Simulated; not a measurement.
# SiH₃+ (singlet): wave-function methods side by side at distance Si1–H3 = 2.050 Å, aug-cc-pVDZ

How much of the correlation energy of SiH₃+ (singlet) does each wave-function method recover here?

Program: an electronic-structure code, Gaussian basis. Level of theory: aug-cc-pVDZ, core rule «outside noble gas», up to 5 orbitals frozen. These are calculated values, not measurements.

Plan: UHF; CCSD(T) on RHF; BCCD(T) on RHF; CISD; CCSDT(Q) on RHF; CCSDTQ on RHF; CASSCF and MRCISD+Q, 2 electrons in 2 orbitals; CASSCF and NEVPT2, 2 electrons in 2 orbitals; CASSCF and MRCISD+Q, 6 electrons in 7 orbitals; CASSCF and NEVPT4(SD), 6 electrons in 7 orbitals; CASSCF and NEVPT2, 6 electrons in 7 orbitals; Full CI.

6 further runs of the same task are left out: 6 for a known fault of the program.

### Step 1. The system

The geometry derives from a PBE0/def2-TZVP stationary point (not a proven minimum). One bond is set to the value named and the two fragments are kept rigid.

4 atoms, charge 1, spin multiplicity 1.

Atoms are counted from 1 here; the program's logs count them from 0.

Bond lengths: Si1–H2 1.472 Å, Si1–H4 1.472 Å. Angles: H2–Si1–H4 120.0°.

In the tables R marks a restricted determinant and U an unrestricted one; 'pair' is the active space of 2 electrons in 2 orbitals; 'valence' is the active space of 6 electrons in 7 orbitals; energies count from the table's Hartree-Fock row.

### Step 2. UHF

in.yaml

```yaml
crystal:
  periodic: [false, false, false]
  atoms:
    - {symbol: Si, position_ang: [0.009520, -0.016127, 0.000037]}
    - {symbol: H, position_ang: [1.481463, -0.001899, -0.000059]}
    - {symbol: H, position_ang: [-1.032593, 1.749231, -0.004009]}
    - {symbol: H, position_ang: [-0.714130, -1.297977, 0.003038]}
basis:
  gaussian: {orbitals: aug-cc-pVDZ}
total_charge: 1
magnetization: {spin_polarized: true, initial_magnetization: 0}
hamiltonian: {xc: hf}
output: {orbitals: {seedname: orbitals}}
```

Launch:

```sh
> dft run in.yaml --threads 1 --pin off --events-out ev --progress --plain --max-ram 4096MiB --backend cpu
```

What it wrote:

```text
Functional definition: HF
  name "HF"
  cite "Fock, Z. Phys. 61, 126 (1930) doi:10.1007/BF01340294"
  parent pbe
  exchange = exact_x
  correlation = 0
626 factors; their error is unknown
mean field evaluation 1: about -7898.3401 eV, gradient 5.5e0 eV
mean field evaluation 2: about -7898.6912 eV, gradient 1.5e0 eV
mean field evaluation 4: about -7898.7228 eV, gradient 1.2e-1 eV
mean field evaluation 8: about -7899.0112 eV, gradient 5.3e-5 eV
mean field evaluation 16: about -7889.2237 eV, gradient 1.7e1 eV
mean field evaluation 32: about -7891.4683 eV, gradient 8.2e0 eV
mean field -7899.01123705 eV, -290.2833088196 hartree, gradient 7.5e-6 eV, S^2 0.000000; 0 other end points of the search recorded, 0 dependent functions left out
reference -7899.01123705 eV, -290.2833088196 hartree; 8, 8 occupied and 46, 46 virtual orbitals, 626 factors
Total energy: -7899.01123705 eV, -290.2833088196 hartree
```

Run time: 0.42 s. Hardware: 1 thread of AMD EPYC 7R13, shared host.

From the report: ⟨S²⟩ of the determinant 0.000 (pure singlet: 0.00).

The unrestricted search falls back on the restricted solution.

### Step 3. CCSD(T) on RHF

in.yaml, as its differences from that of step 2:

```diff
@@ -10,4 +10,3 @@
 total_charge: 1
-magnetization: {spin_polarized: true, initial_magnetization: 0}
-hamiltonian: {xc: hf}
-output: {orbitals: {seedname: orbitals}}
+magnetization: {spin_polarized: false}
+correlation: {method: ccsd_t, electrons: outside_noble_gas}
```

The command is unchanged.

What it wrote (excerpt; [...] marks lines left out):

```text
Functional definition: HF
  name "HF"
  cite "Fock, Z. Phys. 61, 126 (1930) doi:10.1007/BF01340294"
  parent pbe
[...]
529 factors; integrals over basis functions are off by at most 1.1e-3 eV
[...]
mean field -7899.01133643 eV, -290.2833124717 hartree, gradient 4.7e-7 eV, S^2 0.000000; 0 other end points of the search recorded, 0 dependent functions left out
5 core orbitals not correlated: weight in the atoms' cores, before any rotation towards them, 1.000 or more for the frozen orbitals, at most 0.000 for the correlated occupied ones
reference -7899.01133643 eV, -290.2833124717 hartree; 3, 3 occupied and 46, 46 virtual orbitals, 529 factors
second order -2.48303822 eV of doubles, -0.00000000 eV of singles
cycle   1  -3.02387877 eV  change   -5.4e-1 eV  update   6.4e-2
[...]
cycle  10  -3.29355620 eV  change   -1.4e-6 eV  update   1.2e-6
perturbative correction -0.06715816 eV, -0.0024680167 hartree
Total energy: -7902.37205079 eV, -290.4068164462 hartree
```

It took 0.55 s on 1 thread of AMD EPYC 7R13, shared host.

From the report: correlation -3.3607 eV; T1 0.012; largest double amplitude 0.14.

### Step 4. BCCD(T) on RHF

in.yaml, as its differences from that of step 3:

```diff
@@ -11,2 +11,2 @@
 magnetization: {spin_polarized: false}
-correlation: {method: ccsd_t, electrons: outside_noble_gas}
+correlation: {method: bccd_t, electrons: outside_noble_gas}
```

The command is unchanged.

What it wrote (excerpt; [...] marks lines left out):

```text
Functional definition: HF
  name "HF"
  cite "Fock, Z. Phys. 61, 126 (1930) doi:10.1007/BF01340294"
  parent pbe
[...]
529 factors; integrals over basis functions are off by at most 1.1e-3 eV
[...]
mean field -7899.01133643 eV, -290.2833124717 hartree, gradient 4.7e-7 eV, S^2 0.000000; 0 other end points of the search recorded, 0 dependent functions left out
5 core orbitals not correlated: weight in the atoms' cores, before any rotation towards them, 1.000 or more for the frozen orbitals, at most 0.000 for the correlated occupied ones
reference -7899.01133643 eV, -290.2833124717 hartree; 3, 3 occupied and 46, 46 virtual orbitals, 529 factors
second order -2.48303822 eV of doubles, -0.00000000 eV of singles
cycle   1  -3.03117898 eV  change   -5.5e-1 eV  update   6.4e-2
[...]
cycle  10  -3.29248329 eV  change   -1.8e-6 eV  update   1.3e-6
perturbative correction -0.06901467 eV, -0.0025362423 hartree
Total energy: -7902.37283439 eV, -290.4068452433 hartree
```

It took 0.64 s on 1 thread of AMD EPYC 7R13, shared host.

From the report: correlation -3.3615 eV; largest double amplitude 0.14.

### Step 5. CISD

in.yaml, as its differences from that of step 4:

```diff
@@ -10,3 +10,2 @@
 total_charge: 1
-magnetization: {spin_polarized: false}
-correlation: {method: bccd_t, electrons: outside_noble_gas}
+correlation: {active_space: {ras: {orbitals: [3, 0, 46], electrons: 6, max_holes: 2, max_particles: 2}, fixed_orbitals: true}}
```

Launched as before.

What it wrote:

```text
Functional definition: HF
  name "HF"
  cite "Fock, Z. Phys. 61, 126 (1930) doi:10.1007/BF01340294"
  parent pbe
  exchange = exact_x
  correlation = 0
529 factors; integrals over basis functions are off by at most 1.1e-3 eV
mean field evaluation 1: about -7898.6301 eV, gradient 7.7e0 eV
mean field evaluation 2: about -7898.6293 eV, gradient 7.7e0 eV
mean field evaluation 4: about -7899.0112 eV, gradient 1.7e-1 eV
mean field evaluation 8: about -7899.0113 eV, gradient 1.4e-4 eV
mean field -7899.01133643 eV, -290.2833124717 hartree, gradient 4.7e-7 eV, S^2 0.000000; 0 other end points of the search recorded, 0 dependent functions left out
reference -7899.01133643 eV, -290.2833124717 hartree; 8, 8 occupied and 46, 46 virtual orbitals, 529 factors
state -7902.15770543 eV, -290.3989393998 hartree
Total energy: -7902.15770543 eV, -290.3989393998 hartree
```

It took 0.81 s on 1 thread of AMD EPYC 7R13, shared host.

From the report: 7,609 determinants.

### Step 6. CCSDT(Q) on RHF

in.yaml, as its differences from that of step 5:

```diff
@@ -10,2 +10,3 @@
 total_charge: 1
-correlation: {active_space: {ras: {orbitals: [3, 0, 46], electrons: 6, max_holes: 2, max_particles: 2}, fixed_orbitals: true}}
+magnetization: {spin_polarized: false}
+correlation: {method: ccsdt_q, electrons: outside_noble_gas}
```

Same command.

What it wrote (excerpt; [...] marks lines left out):

```text
Functional definition: HF
  name "HF"
  cite "Fock, Z. Phys. 61, 126 (1930) doi:10.1007/BF01340294"
  parent pbe
[...]
926 factors; integrals over basis functions are off by at most 2.3e-7 eV
[...]
mean field -7899.01134615 eV, -290.2833128287 hartree, gradient 3.0e-6 eV, S^2 0.000000; 0 other end points of the search recorded, 0 dependent functions left out
5 core orbitals not correlated: weight in the atoms' cores, before any rotation towards them, 1.000 or more for the frozen orbitals, at most 0.000 for the correlated occupied ones
reference -7899.01134615 eV, -290.2833128287 hartree; 3, 3 occupied and 46, 46 virtual orbitals, 926 factors
second order -2.48305501 eV of doubles, -0.00000000 eV of singles
cycle   1  -3.02386730 eV  change   -5.4e-1 eV  update   6.7e-2
[...]
cycle  13  -3.38210445 eV  change   -4.1e-7 eV  update   3.0e-7
perturbative correction -0.00249793 eV, -0.0000917972 hartree
Total energy: -7902.39594852 eV, -290.4076946718 hartree
```

It took 4.1 s on 1 thread of AMD EPYC 7R13, shared host.

From the report: correlation -3.3846 eV; T1 0.013; largest double amplitude 0.15.

### Step 7. CCSDTQ on RHF

in.yaml, as its differences from that of step 6:

```diff
@@ -11,2 +11,2 @@
 magnetization: {spin_polarized: false}
-correlation: {method: ccsdt_q, electrons: outside_noble_gas}
+correlation: {method: ccsdtq, electrons: outside_noble_gas}
```

Launch:

```sh
> dft run in.yaml --threads 2 --pin off --events-out ev --progress --plain --max-ram 24576MiB --backend cuda --devices 0, --max-vram 18GiB
```

What it wrote (excerpt; [...] marks lines left out):

```text
Functional definition: HF
  name "HF"
  cite "Fock, Z. Phys. 61, 126 (1930) doi:10.1007/BF01340294"
  parent pbe
[...]
926 factors; integrals over basis functions are off by at most 2.3e-7 eV
[...]
mean field -7899.01134615 eV, -290.2833128287 hartree, gradient 3.0e-6 eV, S^2 0.000000; 0 other end points of the search recorded, 0 dependent functions left out
5 core orbitals not correlated: weight in the atoms' cores, before any rotation towards them, 1.000 or more for the frozen orbitals, at most 0.000 for the correlated occupied ones
reference -7899.01134615 eV, -290.2833128287 hartree; 3, 3 occupied and 46, 46 virtual orbitals, 926 factors
second order -2.48305501 eV of doubles, -0.00000000 eV of singles
cycle   1  -3.02386918 eV  change   -5.4e-1 eV  update   6.7e-2
[...]
cycle  14  -3.38540455 eV  change    3.5e-8 eV  update   3.1e-7
Total energy: -7902.39675070 eV, -290.4077241512 hartree
```

Run time: 7.5 s. Hardware: 1 × H100 (card shared with other runs) with 2 threads of AMD EPYC 7R13, shared host; peak host memory 0.79 GiB.

From the report: correlation -3.3854 eV; T1 0.013; largest double amplitude 0.15.

### Step 8. CASSCF and MRCISD+Q, 2 electrons in 2 orbitals

in.yaml, as its differences from that of step 7:

```diff
@@ -10,3 +10,2 @@
 total_charge: 1
-magnetization: {spin_polarized: false}
-correlation: {method: ccsdtq, electrons: outside_noble_gas}
+correlation: {method: fic_mrcisd_q, electrons: outside_noble_gas, active_space: {window: {electrons: 2, orbitals: 2}}}
```

The command is unchanged.

What it wrote (excerpt; [...] marks lines left out):

```text
Functional definition: HF
  name "HF"
  cite "Fock, Z. Phys. 61, 126 (1930) doi:10.1007/BF01340294"
  parent pbe
[...]
529 factors; integrals over basis functions are off by at most 1.1e-3 eV
[...]
mean field -7899.01133643 eV, -290.2833124717 hartree, gradient 4.7e-7 eV, S^2 0.000000; 0 other end points of the search recorded, 0 dependent functions left out
reference -7899.01133643 eV, -290.2833124717 hartree; 8, 8 occupied and 46, 46 virtual orbitals, 529 factors
state -7899.81890041 eV, -290.3129899004 hartree
contracted CI cycle   1: correlation 0.00000000 eV, 0.0000000000 hartree, residual 1.15e1 eV
contracted CI cycle   2: correlation -2.36997763 eV, -0.0870950715 hartree, residual 1.92e0 eV
contracted CI cycle   3: correlation -2.44409177 eV, -0.0898187158 hartree, residual 5.12e-1 eV
contracted CI cycle   4: correlation -2.44986450 eV, -0.0900308600 hartree, residual 1.68e-1 eV
contracted CI cycle   5: correlation -2.45042823 eV, -0.0900515767 hartree, residual 5.17e-2 eV
contracted CI cycle   6: correlation -2.45048169 eV, -0.0900535413 hartree, residual 1.68e-2 eV
contracted CI cycle   7: correlation -2.45048728 eV, -0.0900537467 hartree, residual 5.33e-3 eV
contracted CI cycle   8: correlation -2.45048784 eV, -0.0900537671 hartree, residual 1.74e-3 eV
contracted CI cycle   9: correlation -2.45048790 eV, -0.0900537692 hartree, residual 4.93e-4 eV
state -7899.81890041 eV, -290.3129899004 hartree; corrected -7902.40943913 eV, -290.4081904425 hartree
Total energy: -7902.40943913 eV, -290.4081904425 hartree
```

It took 4.8 s on 1 × H100 (card shared with other runs) with 2 threads of AMD EPYC 7R13, shared host; peak host memory 0.78 GiB.

From the report: 4 determinants; active occupations 1.91, 0.09.

(Part 1 of 2 ends here.)
